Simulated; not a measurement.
**CHSi₂ (doublet): one geometry, many settings**

Aim: run CHSi₂ (doublet) at one geometry under a spread of methods and options, and see what each costs and gives.

Program: an electronic-structure code, Gaussian basis. Level of theory: the settings change from run to run. These are calculated values, not measurements.

27 further runs of the same task are left out: 1 for a known fault of the program, 11 that didn't finish, 15 set aside as unsound or not needed.

## 1. The geometry

The geometry is a PBE0/def2-TZVP stationary point (not a proven minimum) of the parent state, kept for this charge and spin.

4 atoms, charge 0, spin multiplicity 2.

Atoms are counted from 1 here; the program's logs count them from 0.

Bond lengths: C1–Si2 1.685 Å, C1–H4 1.075 Å, Si2–Si3 2.242 Å. Angles: Si2–C1–H4 180.0°, C1–Si2–Si3 180.0°.

## 2. HF/cc-pVDZ

in.yaml

```yaml
crystal:
  periodic: [false, false, false]
  atoms:
    - {symbol: C, position_ang: [0.000000, 0.000000, 1.134195]}
    - {symbol: Si, position_ang: [0.000000, 0.000000, -0.550583]}
    - {symbol: Si, position_ang: [0.000000, 0.000000, -2.792583]}
    - {symbol: H, position_ang: [0.000000, 0.000000, 2.208970]}
basis:
  gaussian: {orbitals: cc-pVDZ}
magnetization: {spin_polarized: false, initial_magnetization: 1}
hamiltonian: {xc: hf, pseudopotentials: {relativity: scalar}}
accuracy: high
output: {forces: true, orbitals: {seedname: orbitals}}
```

Launch:

```console
> dft run in.yaml --threads 1 --pin off --events-out ev --progress --plain --max-ram 2393MiB
```

Standard output:

```text
Functional definition: HF
  name "HF"
  cite "Fock, Z. Phys. 61, 126 (1930) doi:10.1007/BF01340294"
  parent pbe
  exchange = exact_x
  correlation = 0
1079 factors; integrals over basis functions are off by at most 3.9e-9 eV
mean field evaluation 1: about -16789.2972 eV, gradient 3.5e1 eV
mean field evaluation 2: about -16789.3087 eV, gradient 3.5e1 eV
mean field evaluation 4: about -16794.2715 eV, gradient 6.7e0 eV
mean field evaluation 8: about -16794.7672 eV, gradient 5.8e-1 eV
mean field evaluation 16: about -16794.7965 eV, gradient 1.6e-4 eV
mean field evaluation 32: about -16788.3026 eV, gradient 2.2e1 eV
mean field evaluation 64: about -16786.8995 eV, gradient 5.1e0 eV
mean field evaluation 96: about -16792.1534 eV, gradient 6.0e0 eV
mean field evaluation 128: about -16793.7503 eV, gradient 7.3e0 eV
mean field -16794.79646245 eV, -617.1973860733 hartree, gradient 2.8e-8 eV, S^2 0.750000; 4 other end points of the search recorded, 0 dependent functions left out
the calculation of the forces begins
reference -16794.79646245 eV, -617.1973860733 hartree; 18, 17 occupied and 37, 38 virtual orbitals, 1079 factors
Total energy: -16794.79646245 eV, -617.1973860733 hartree
Relativity: scalar
Atom 0 at     0.000000     0.000000     1.134195 Å, force    -0.000000     0.000000    -2.865953 eV/Å
Atom 1 at     0.000000     0.000000    -0.550583 Å, force    -0.000000    -0.000000     3.406568 eV/Å
Atom 2 at     0.000000     0.000000    -2.792583 Å, force     0.000000     0.000000    -0.466863 eV/Å
Atom 3 at     0.000000     0.000000     2.208970 Å, force    -0.000000     0.000000    -0.073752 eV/Å
Dipole moment:     0.000000     0.000000    -0.256795 e Å
```

Run time: 2.6 s. Hardware: 1 thread of Arm Neoverse V2, shared host.

## 3. CCSDT(Q)/B on UHF/STO-3G

in.yaml

```yaml
crystal:
  periodic: [false, false, false]
  atoms:
    - {symbol: C, position_ang: [0.000000, 0.000000, 1.134195]}
    - {symbol: Si, position_ang: [0.000000, 0.000000, -0.550583]}
    - {symbol: Si, position_ang: [0.000000, 0.000000, -2.792583]}
    - {symbol: H, position_ang: [0.000000, 0.000000, 2.208970]}
basis:
  gaussian: {orbitals: STO-3G}
magnetization: {spin_polarized: true, initial_magnetization: 1}
correlation: {method: ccsdt_q_b, electrons: outside_noble_gas}
```

The command is unchanged.

Standard output (excerpt; [...] marks lines left out):

```text
Functional definition: HF
  name "HF"
  cite "Fock, Z. Phys. 61, 126 (1930) doi:10.1007/BF01340294"
  parent pbe
[...]
401 factors; integrals over basis functions are off by at most 3.0e-8 eV
[...]
mean field -16570.35545104 eV, -608.9493310355 hartree, gradient 9.1e-7 eV, S^2 2.050296; 16 other end points of the search recorded, 0 dependent functions left out
determinant -16570.35545104 eV, -608.9493310355 hartree, with singles and doubles -16574.16533721 eV, -609.0893417696 hartree
determinant -16569.74991716 eV, -608.9270780756 hartree, with singles and doubles -16573.99060906 eV, -609.0829206285 hartree
determinant -16569.09298500 eV, -608.9029362640 hartree, with singles and doubles -16574.31465975 eV, -609.0948292717 hartree
determinant -16568.28200502 eV, -608.8731332996 hartree, with singles and doubles -16573.48942735 eV, -609.0645025405 hartree
[...]
determinant -16568.94234361 eV, -608.8974002951 hartree, with singles and doubles -16574.34664327 eV, -609.0960046443 hartree
determinant -16568.29265816 eV, -608.8735247951 hartree, with singles and doubles -16574.24676685 eV, -609.0923342540 hartree
determinant -16567.39097988 eV, -608.8403887297 hartree, with singles and doubles -16573.96737536 eV, -609.0820668058 hartree
11 core orbitals not correlated: weight in the atoms' cores, before any rotation towards them, 0.999 or more for the frozen orbitals, at most 0.000 for the correlated occupied ones
reference -16570.35545104 eV, -608.9493310355 hartree; 7, 6 occupied and 6, 7 virtual orbitals, 401 factors
second order -2.03426757 eV of doubles, -0.00000000 eV of singles
cycle   1  -2.52861192 eV  change   -4.9e-1 eV  update   1.1e-1
[...]
cycle  31  -4.14941203 eV  change    1.0e-6 eV  update   1.3e-6
perturbative correction -0.04876120 eV, -0.0017919412 hartree
Total energy: -16574.55362428 eV, -609.1036110564 hartree
```

Run time: 6.5 s. Hardware: 1 thread of Arm Neoverse V2, shared host.

From the report: ⟨S²⟩ of the determinant 2.050 (pure doublet: 0.75); correlation -4.1982 eV; T1 0.103; largest double amplitude 0.20. The determinant is far from a pure spin state, so its energy mixes those of several spin states (harmless only where they are near-degenerate, as at dissociation).

## 4. MP2 on ROHF/cc-pVDZ

Edit in.yaml of step 3 so:

```diff
@@ -8,4 +8,6 @@
 basis:
-  gaussian: {orbitals: STO-3G}
-magnetization: {spin_polarized: true, initial_magnetization: 1}
-correlation: {method: ccsdt_q_b, electrons: outside_noble_gas}
+  gaussian: {orbitals: cc-pVDZ, fitting: {mean_field: def2-universal-jkfit}}
+magnetization: {spin_polarized: false, initial_magnetization: 1}
+correlation: {method: mp2, electrons: outside_noble_gas}
+accuracy: high
+output: {forces: true}
```

Launched as before.

Standard output (excerpt; [...] marks lines left out):

```text
Functional definition: HF
  name "HF"
  cite "Fock, Z. Phys. 61, 126 (1930) doi:10.1007/BF01340294"
  parent pbe
[...]
349 factors; integrals over basis functions are off by at most 2.2e-1 eV
[...]
mean field -16764.87571447 eV, -616.0978188659 hartree, gradient 1.4e-8 eV, S^2 0.750000; 8 other end points of the search recorded, 0 dependent functions left out
[...]
unrestricted determinant -16766.10427982 eV, -616.1429678098 hartree, S^2 1.8965
11 core orbitals not correlated: weight in the atoms' cores, before any rotation towards them, 1.000 or more for the frozen orbitals, at most 0.000 for the correlated occupied ones
reference -16764.87571447 eV, -616.0978188659 hartree; 7, 6 occupied and 37, 38 virtual orbitals, 349 factors
second order -8.12873050 eV of doubles, -0.06057608 eV of singles
[...]
Total energy: -16773.06502105 eV, -616.3987703318 hartree
Atom 0 at     0.000000     0.000000     1.134195 Å, force    -0.000000    -0.000000    -3.852625 eV/Å
Atom 1 at     0.000000     0.000000    -0.550583 Å, force     0.000000     0.000000     4.716231 eV/Å
Atom 2 at     0.000000     0.000000    -2.792583 Å, force    -0.000000    -0.000000    -1.410577 eV/Å
Atom 3 at     0.000000     0.000000     2.208970 Å, force     0.000000     0.000000     0.546970 eV/Å
Dipole moment:     0.000000    -0.000000    -0.465011 e Å
```

Run time: 2.6 s. Hardware: 1 thread of Arm Neoverse V2, shared host.

## 5. MRCISD+Q(1,2)/6-31G

Edit in.yaml of step 4 so:

```diff
@@ -8,6 +8,4 @@
 basis:
-  gaussian: {orbitals: cc-pVDZ, fitting: {mean_field: def2-universal-jkfit}}
+  gaussian: {orbitals: 6-31G}
 magnetization: {spin_polarized: false, initial_magnetization: 1}
-correlation: {method: mp2, electrons: outside_noble_gas}
-accuracy: high
-output: {forces: true}
+correlation: {method: fic_mrcisd_q, electrons: outside_noble_gas, active_space: {window: {electrons: 1, orbitals: 2}}}
```

The command is unchanged.

Standard output (excerpt; [...] marks lines left out):

```text
Functional definition: HF
  name "HF"
  cite "Fock, Z. Phys. 61, 126 (1930) doi:10.1007/BF01340294"
  parent pbe
[...]
439 factors; integrals over basis functions are off by at most 2.3e-4 eV
[...]
mean field -16762.68694089 eV, -616.0173829203 hartree, gradient 8.1e-6 eV, S^2 0.750000; 9 other end points of the search recorded, 0 dependent functions left out
reference -16762.68694089 eV, -616.0173829203 hartree; 18, 17 occupied and 19, 20 virtual orbitals, 439 factors
state -16762.68694089 eV, -616.0173829203 hartree
contracted CI cycle   1: correlation 0.00000000 eV, 0.0000000000 hartree, residual 1.54e1 eV
contracted CI cycle   2: correlation -4.71139974 eV, -0.1731407469 hartree, residual 3.82e0 eV
contracted CI cycle   3: correlation -5.13927651 eV, -0.1888649282 hartree, residual 1.29e0 eV
contracted CI cycle   4: correlation -5.19559316 eV, -0.1909345268 hartree, residual 5.24e-1 eV
[...]
contracted CI cycle   7: correlation -5.20078112 eV, -0.1911251811 hartree, residual 7.55e-2 eV
contracted CI cycle   8: correlation -5.20099368 eV, -0.1911329924 hartree, residual 2.93e-2 eV
contracted CI cycle   9: correlation -5.20102483 eV, -0.1911341370 hartree, residual 1.15e-2 eV
contracted CI cycle  10: correlation -5.20102947 eV, -0.1911343077 hartree, residual 4.64e-3 eV
contracted CI cycle  11: correlation -5.20103026 eV, -0.1911343365 hartree, residual 2.11e-3 eV
contracted CI cycle  12: correlation -5.20103043 eV, -0.1911343429 hartree, residual 1.02e-3 eV
contracted CI cycle  13: correlation -5.20103047 eV, -0.1911343444 hartree, residual 4.64e-4 eV
state -16762.37702248 eV, -616.0059936291 hartree; corrected -16768.68909204 eV, -616.2379579069 hartree
state -16762.68694089 eV, -616.0173829203 hartree; corrected -16768.81439437 eV, -616.2425626826 hartree
WARN: 1 active orbitals are nearly empty or full. The corrections depend on them more than the energy does, and are more stable in an active space without them
Total energy: -16768.81439437 eV, -616.2425626826 hartree
```

Wall time 3.6 s (1 thread of Arm Neoverse V2, shared host).

From the report: 1 determinant; active occupations 1.00, 0.00. The report marks this result as in doubt.

## 6. MP2 on UHF/cc-pVDZ

in.yaml

```yaml
crystal:
  periodic: [false, false, false]
  atoms:
    - {symbol: C, position_ang: [0.000000, 0.000000, 1.134195]}
    - {symbol: Si, position_ang: [0.000000, 0.000000, -0.550583]}
    - {symbol: Si, position_ang: [0.000000, 0.000000, -2.792583]}
    - {symbol: H, position_ang: [0.000000, 0.000000, 2.208970]}
basis:
  gaussian: {orbitals: cc-pVDZ, point_charges: [{charge: -1.00, position_ang: [3.542, 0.880, 0.424]}]}
magnetization: {spin_polarized: true, initial_magnetization: 1}
correlation: {method: mp2, electrons: outside_noble_gas}
accuracy: high
```

Same command.

Standard output (excerpt; [...] marks lines left out):

```text
Functional definition: HF
  name "HF"
  cite "Fock, Z. Phys. 61, 126 (1930) doi:10.1007/BF01340294"
  parent pbe
[...]
1079 factors; integrals over basis functions are off by at most 3.9e-9 eV
[...]
mean field -16766.31206240 eV, -616.1506036786 hartree, gradient 2.1e-8 eV, S^2 1.970974; 16 other end points of the search recorded, 0 dependent functions left out
11 core orbitals not correlated: weight in the atoms' cores, before any rotation towards them, 1.000 or more for the frozen orbitals, at most 0.000 for the correlated occupied ones
reference -16766.31206240 eV, -616.1506036786 hartree; 7, 6 occupied and 37, 38 virtual orbitals, 1079 factors
second order -6.19759176 eV of doubles, -0.00000000 eV of singles
Total energy: -16772.50965416 eV, -616.3783609750 hartree
```

Run time: 7.5 s. Hardware: 1 thread of Arm Neoverse V2, shared host.

From the report: ⟨S²⟩ of the determinant 1.971 (pure doublet: 0.75). The determinant is far from a pure spin state, so its energy mixes those of several spin states (harmless only where they are near-degenerate, as at dissociation).

## 7. CCSDT(Q)/B on UHF/STO-3G

Edit in.yaml of step 6 so:

```diff
@@ -8,5 +8,4 @@
 basis:
-  gaussian: {orbitals: cc-pVDZ, point_charges: [{charge: -1.00, position_ang: [3.542, 0.880, 0.424]}]}
+  gaussian: {orbitals: STO-3G}
 magnetization: {spin_polarized: true, initial_magnetization: 1}
-correlation: {method: mp2, electrons: outside_noble_gas}
-accuracy: high
+correlation: {method: ccsdt_q_b, electrons: valence}
```

Same command.

Standard output (excerpt; [...] marks lines left out):

```text
Functional definition: HF
  name "HF"
  cite "Fock, Z. Phys. 61, 126 (1930) doi:10.1007/BF01340294"
  parent pbe
[...]
401 factors; integrals over basis functions are off by at most 3.0e-8 eV
[...]
mean field -16570.35545104 eV, -608.9493310355 hartree, gradient 9.1e-7 eV, S^2 2.050296; 16 other end points of the search recorded, 0 dependent functions left out
determinant -16570.35545104 eV, -608.9493310355 hartree, with singles and doubles -16574.16533721 eV, -609.0893417696 hartree
determinant -16569.74991716 eV, -608.9270780756 hartree, with singles and doubles -16573.99060906 eV, -609.0829206285 hartree
determinant -16569.09298500 eV, -608.9029362640 hartree, with singles and doubles -16574.31465975 eV, -609.0948292717 hartree
determinant -16568.28200502 eV, -608.8731332996 hartree, with singles and doubles -16573.48942735 eV, -609.0645025405 hartree
[...]
determinant -16568.94234361 eV, -608.8974002951 hartree, with singles and doubles -16574.34664327 eV, -609.0960046443 hartree
determinant -16568.29265816 eV, -608.8735247951 hartree, with singles and doubles -16574.24676685 eV, -609.0923342540 hartree
determinant -16567.39097988 eV, -608.8403887297 hartree, with singles and doubles -16573.96737536 eV, -609.0820668058 hartree
11 core orbitals not correlated: weight in the atoms' cores, before any rotation towards them, 0.999 or more for the frozen orbitals, at most 0.000 for the correlated occupied ones
reference -16570.35545104 eV, -608.9493310355 hartree; 7, 6 occupied and 6, 7 virtual orbitals, 401 factors
second order -2.03426757 eV of doubles, -0.00000000 eV of singles
cycle   1  -2.52861192 eV  change   -4.9e-1 eV  update   1.1e-1
[...]
cycle  31  -4.14941203 eV  change    1.0e-6 eV  update   1.3e-6
perturbative correction -0.04876120 eV, -0.0017919412 hartree
Total energy: -16574.55362428 eV, -609.1036110564 hartree
```

Wall time 6.5 s (1 thread of Arm Neoverse V2, shared host).

From the report: ⟨S²⟩ of the determinant 2.050 (pure doublet: 0.75); correlation -4.1982 eV; T1 0.103; largest double amplitude 0.20. The determinant is far from a pure spin state, so its energy mixes those of several spin states (harmless only where they are near-degenerate, as at dissociation).

## 8. All runs side by side

 † marks a result that the program doubts.

| level | correlated | functions | energy (eV) | time |
| --- | --- | --- | --- | --- |
| HF/cc-pVDZ (relativity set) |  | 55 | -16794.7965 | 2.6 s |
| CCSDT(Q)/B on UHF/STO-3G | outside noble gas | 24 | -16574.5536 | 6.5 s |
| MP2 on ROHF/cc-pVDZ | outside noble gas | 55 | -16773.0650 | 2.6 s |
| MRCISD+Q(1,2)/6-31G † | outside noble gas | 37 | -16768.8144 | 3.6 s |
| MP2 on UHF/cc-pVDZ (beside a point charge) | outside noble gas | 55 | -16772.5097 | 7.5 s |
| CCSDT(Q)/B on UHF/STO-3G | valence | 24 | -16574.5536 | 6.5 s |

## 9. Results

| quantity | value |
| --- | --- |
| runs | 6 |
| quickest | MP2 on ROHF/cc-pVDZ, 2.6 s |
| slowest | MP2 on UHF/cc-pVDZ (beside a point charge), 7.5 s |

What this shows: Total energies in different bases, with other cores or another treatment of relativity can't be set against each other. MP2 on UHF/cc-pVDZ (beside a point charge) took 3 times as long as MP2 on ROHF/cc-pVDZ; the jobs differ in more than the method.
